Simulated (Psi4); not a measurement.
# C4H4N2 (pyrazine) at MP3/cc-pVDZ

Aim: the energy change on altering one bond length of C4H4N2 (pyrazine) at MP3/cc-pVDZ, from 2 runs. 

The results are computed with Psi4 1.11.

1 further run of the same task is left out (set aside as unsound or not needed).

**What is known from experiment.**

Pyrazine is a planar aromatic ring with two nitrogen atoms opposite each other, whose lone pairs (n) lie in the ring plane and whose π orbitals extend above and below it.

X-ray absorption of the vapour probes the empty orbitals from the 1s levels. At the carbon K-edge, the ground state has pre-edge peaks at 285.3 eV (1s → 1π*) and 285.8 eV (1s → 2π*), a σ*/Rydberg shoulder near 288.2 eV and a 3π* peak near 289.1 eV [2]. At the nitrogen K-edge, the 1π* and 3π* peaks lie at 398.7 and 402.9 eV [2]. The pre-edge positions come from earlier synchrotron work, to which the energy scale was aligned [2]. The 1π*–3π* separations, 3.8 eV for carbon and 4.2 eV for nitrogen, are unaffected by a uniform offset. A non-relativistic calculation should place the absolute energies too low, by roughly 0.1 eV for carbon and 0.2 eV for nitrogen.

Excitation at 266 nm opens vacancies in the π and n orbitals, giving transient bands assigned with the help of calculated spectra [2]:

- **¹B₂u (ππ*):** C 1s → π at 281.4 eV, seen only in about the first 50 fs [2].
- **¹B₃u (nπ*):** C 1s → π* at 287.2 eV; N 1s → n, 1π* and 3π* near 395.3, 397.6 and 401 eV [2].
- **¹Au (nπ*):** C 1s → π* at 284.2 eV; N 1s → n and 1π* at about 396.4 and 399.5 eV [2].

A carbon 1s → n band centred at 282.2 eV, initially broad, is shared by both nπ* states [2]. These bands belong to moving molecules, so a spectrum computed at one fixed geometry is not their direct counterpart.

The ring mode Q6a in S₁ (¹B₃u) appears as quantum beats in time-resolved photoelectron imaging of a molecular beam. Their Fourier transform gives 560 ± 40 cm⁻¹ for pyrazine-h4 and 550 ± 40 cm⁻¹ for pyrazine-d4, assigned by agreement with the known S₁ frequencies [1]. The difference lies well within the uncertainties and does not determine the isotope shift.

Sources

[1] "Ultrafast Internal Conversion of Aromatic Molecules Studied by Photoelectron Spectroscopy using Sub-20 fs Laser Pulses" (2014, doi:10.3390/molecules19022410)
[2] "Electronic dynamics created at conical intersections and its dephasing in aqueous solution" (2024, doi:10.1038/s41567-024-02703-w)

The runs below aren't set against these values.

**1. Starting point**

The species is C4H4N2 (10 atoms), meant as a singlet with charge 0. As SMILES, `c1cnccn1`. Geometry: relaxed at PBE0-D4/def2-TZVP.

Bond lengths: C1–C2 1.388 Å, C2–N3 1.327 Å, N3–C4 1.327 Å, C4–C5 1.388 Å, C1–N6 1.327 Å, C5–N6 1.327 Å, C1–H7 1.086 Å, C2–H8 1.086 Å, C4–H9 1.086 Å, C5–H10 1.086 Å. Some angles: C1–C2–N3 122.0°, C2–C1–N6 122.0°, C2–N3–C4 116.1°, N3–C4–C5 122.0°, C4–C5–N6 122.0°, C1–N6–C5 116.1°, C1–C2–H8 120.8°, N3–C2–H8 117.2°, C2–C1–H7 120.8°, N6–C1–H7 117.2°. A long bond or contact: C2–C5 2.645 Å.

**2. A single-point energy at MP3/cc-pVDZ**

Input file input.json:

```json
{
 "schema_name": "qcschema_input",
 "schema_version": 1,
 "molecule": {
  "schema_name": "qcschema_molecule",
  "schema_version": 2,
  "symbols": ["C", "C", "N", "C", "C", "N", "H", "H", "H", "H"],
  "geometry": [0.90064347, -1.79089345, -1.51215884, -0.94221745, -2.29998567, 0.28459275, -1.83794763, -0.52175338, 1.80790098, -0.86927402, 1.77161824, 1.51310371, 0.9735869, 2.28071046, -0.28345892, 1.86950606, 0.50247818, -1.80676715, 1.60891282, -3.27413948, -2.74142569, -1.71095803, -4.19141254, 0.49548619, -1.57754337, 3.25486428, 2.74237055, 1.74232749, 4.17213734, -0.49454133],
  "molecular_charge": 0,
  "molecular_multiplicity": 1,
  "fix_symmetry": "c1",
  "fix_com": true,
  "fix_orientation": true
 },
 "driver": "energy",
 "model": {
  "method": "mp3",
  "basis": "cc-pVDZ"
 },
 "keywords": {
  "puream": true,
  "e_convergence": 1e-09,
  "d_convergence": 1e-08,
  "scf_type": "pk",
  "num_frozen_docc": 6,
  "mp_type": "conv"
 }
}
```

Launch:

```console
$ psi4 --qcschema input.json -n 1 --memory 1600MB
```

stdout (excerpt; [...] marks lines left out):

```text
[...]
  Running in c1 symmetry.
[...]
  Nuclear repulsion =  209.929167630657332
[...]
  Multiplicity = 1
[...]
  Nalpha       = 21
  Nbeta        = 21
[...]
    Number of basis functions: 104
[...]
   @RHF iter   1:  -262.62903689183747   -4.80596e-01   3.13738e-03 ADIIS/DIIS
[...]
   @RHF iter  11:  -262.70395590386215   -1.76215e-12   6.04245e-09 DIIS
[...]
    Orbital Energies [Eh]
    ---------------------
    Doubly Occupied:
       1A    -15.592034     2A    -15.592011     3A    -11.286163
       4A    -11.286122     5A    -11.284933     6A    -11.284919
       7A     -1.314238     8A     -1.224206     9A     -1.055638
      10A     -0.901076    11A     -0.890064    12A     -0.726854
      13A     -0.705611    14A     -0.673361    15A     -0.608363
      16A     -0.576110    17A     -0.548854    18A     -0.496849
      19A     -0.435334    20A     -0.405777    21A     -0.358471
[...]
  @RHF Final Energy:  -262.70395590386215
   => Energetics <=
    Nuclear Repulsion Energy =            209.9291676306573322
    One-Electron Energy =                -770.7722735086254033
    Two-Electron Energy =                 298.1391499741059761
    Total Energy =                       -262.7039559038621519
[...]
 Multipole Moments:
 ------------------------------------------------------------------------------------
     Multipole            Electronic (a.u.)      Nuclear  (a.u.)        Total (a.u.)
 ------------------------------------------------------------------------------------
 L = 1.  Multiply by 2.5417464519 to convert [e a0] to [Debye]
 Dipole X            :         -0.6601454            0.6600813           -0.0000641
 Dipole Y            :          0.4047171           -0.4047793           -0.0000623
 Dipole Z            :         -0.0223584            0.0222987           -0.0000597
 Magnitude           :                                                    0.0001075
[...]
	SCS-MP2 Total Energy (a.u.)        :  -263.50723601705204
	SOS-MP2 Total Energy (a.u.)        :  -263.49255077503199
[...]
	SOS-PI-MP2 Total Energy (a.u.)     :  -263.55321191896815
[...]
	MP2 Total Energy (a.u.)            :  -263.53660650109208
[...]
	SCS-MP3 Total Energy (a.u.)        :  -263.51207134353518
[...]
	MP3 Total Energy (a.u.)            :  -263.55594780702472
[...]
```

The result, in JSON:

```text
{
 "driver": "energy",
 "model": {
  "method": "mp3",
  "basis": "cc-pVDZ"
 },
 "success": true,
 "return_result": -263.5559478070247,
 "properties": {
  "calcinfo_nbasis": 104,
  "calcinfo_nmo": 104,
  "calcinfo_nalpha": 21,
  "calcinfo_nbeta": 21,
  "calcinfo_natom": 10,
  "nuclear_repulsion_energy": 209.92916763065733,
  "return_energy": -263.5559478070247,
  "scf_one_electron_energy": -770.7722735086254,
  "scf_two_electron_energy": 298.139149974106,
  "scf_dipole_moment": [-6.410933127365404e-05, -6.22630338469321e-05, -5.969370683545083e-05],
  "scf_total_energy": -262.70395590386215,
  "scf_iterations": 11,
  "mp2_same_spin_correlation_energy": -0.22603915786853568,
  "mp2_opposite_spin_correlation_energy": -0.6066114393614149,
  "mp2_singles_energy": 0.0,
  "mp2_doubles_energy": -0.8326505972299506,
  "mp2_correlation_energy": -0.8326505972299287,
  "mp2_total_energy": -263.5366065010921
 }
}
```

Run time: 22 s. Hardware: 1 thread of Intel Xeon Platinum 8488C (Sapphire Rapids), shared host; peak memory 0.89 GiB.

**3. The distorted shape, same level**

Input file job.py:

```python
import psi4

psi4.set_memory('1600 MB')
psi4.set_num_threads(1)
psi4.set_output_file('psi4.out', False)

molecule = psi4.geometry("""
0 1
C      0.026840    -0.005821    -0.019601
C     -0.948360    -0.275221     0.931199
N     -1.422360     0.665779     1.737299
C     -0.909760     1.879379     1.581299
C      0.065440     2.148779     0.630599
N      0.539540     1.207779    -0.175501
H      0.851400    -1.732600    -1.450700
H     -1.355160    -1.276121     1.042799
H     -1.284560     2.664279     2.231799
H      0.472240     3.149679     0.518899
symmetry c1
no_reorient
no_com
""")

psi4.set_options({
    'basis': 'cc-pVDZ',
    'reference': 'rhf',
    'puream': True,
    'e_convergence': 1e-09,
    'd_convergence': 1e-08,
    'scf_type': 'pk',
    'num_frozen_docc': 6,
    'mp_type': 'conv',
})

energy_value, wavefunction = psi4.energy('mp3', molecule=molecule, return_wfn=True)
print(f'mp3 energy: {energy_value:.10f} Eh')
```

Launch:

```console
$ python job.py
```

psi4.out (excerpt; [...] marks lines left out):

```text
[...]
  Running in c1 symmetry.
[...]
  Nuclear repulsion =  206.276670828525766
[...]
  Multiplicity = 1
[...]
  Nalpha       = 21
  Nbeta        = 21
[...]
    Number of basis functions: 104
[...]
   @RHF iter   1:  -262.38097489990827   -6.11731e-01   3.30658e-03 ADIIS/DIIS
[...]
   @RHF iter  15:  -262.48402440351026   -6.70752e-12   6.97565e-09 DIIS
[...]
    Orbital Energies [Eh]
    ---------------------
    Doubly Occupied:
       1A    -15.626485     2A    -15.617230     3A    -11.366111
       4A    -11.314852     5A    -11.311912     6A    -11.305661
       7A     -1.339104     8A     -1.248617     9A     -1.070100
      10A     -0.920343    11A     -0.896312    12A     -0.734283
      13A     -0.728576    14A     -0.663323    15A     -0.599581
      16A     -0.595852    17A     -0.517997    18A     -0.459876
      19A     -0.459363    20A     -0.379196    21A     -0.342468
[...]
  @RHF Final Energy:  -262.48402440351026
   => Energetics <=
    Nuclear Repulsion Energy =            206.2766708285257664
    One-Electron Energy =                -762.5269092722298865
    Two-Electron Energy =                 293.7662140401938586
    Total Energy =                       -262.4840244035102614
[...]
 Multipole Moments:
 ------------------------------------------------------------------------------------
     Multipole            Electronic (a.u.)      Nuclear  (a.u.)        Total (a.u.)
 ------------------------------------------------------------------------------------
 L = 1.  Multiply by 2.5417464519 to convert [e a0] to [Debye]
 Dipole X            :         33.9007369          -34.1867708           -0.2860339
 Dipole Y            :        -71.8958289           72.5708482            0.6750192
 Dipole Z            :        -59.9814393           60.5021500            0.5207107
 Magnitude           :                                                    0.8992252
[...]
	SCS-MP2 Total Energy (a.u.)        :  -263.33155927628445
	SOS-MP2 Total Energy (a.u.)        :  -263.31790362929911
[...]
	SOS-PI-MP2 Total Energy (a.u.)     :  -263.38204818512901
[...]
	MP2 Total Energy (a.u.)            :  -263.35887057025536
[...]
	SCS-MP3 Total Energy (a.u.)        :  -263.33573471306727
[...]
	MP3 Total Energy (a.u.)            :  -263.37557231738657
[...]
```

The script printed:

```text
mp3 energy: -263.3755723174 Eh
```

It took 20 s on 1 thread of Intel Xeon Platinum 8488C (Sapphire Rapids), shared host; peak memory 0.91 GiB.

**4. Results**

At MP3/cc-pVDZ, 6 core orbitals frozen:

| quantity | value |
| --- | --- |
| first shape: total energy | -263.55595 Eh |
| first shape: HOMO energy (Hartree–Fock orbitals) | -9.75 eV |
| first shape: LUMO energy (Hartree–Fock orbitals) | 2.62 eV |
| first shape: HOMO–LUMO gap (Hartree–Fock orbitals) | 12.37 eV |
| first shape: correlation energy (6 core orbitals frozen) | -852.0 mEh |
| distorted shape: total energy | -263.37557 Eh |
| distorted shape: HOMO energy (Hartree–Fock orbitals) | -9.32 eV |
| distorted shape: LUMO energy (Hartree–Fock orbitals) | -0.02 eV |
| distorted shape: HOMO–LUMO gap (Hartree–Fock orbitals) | 9.30 eV |
| distorted shape: correlation energy (6 core orbitals frozen) | -891.5 mEh |
| energy change with the C1–H7 bond stretched from 1.086 to 2.389 Å | 4.908 eV |

In words: One bond (distorted shape) is far stretched, which a spin-restricted single reference describes badly; perturbation theory on it can break down and give far too much correlation. With the C1–H7 bond stretched from 1.086 to 2.389 Å the energy rises by 4.91 eV (113 kcal/mol). The first shape isn't relaxed at this level, so the change isn't measured from a minimum. A restricted reference can't describe the breaking bond well at this length.
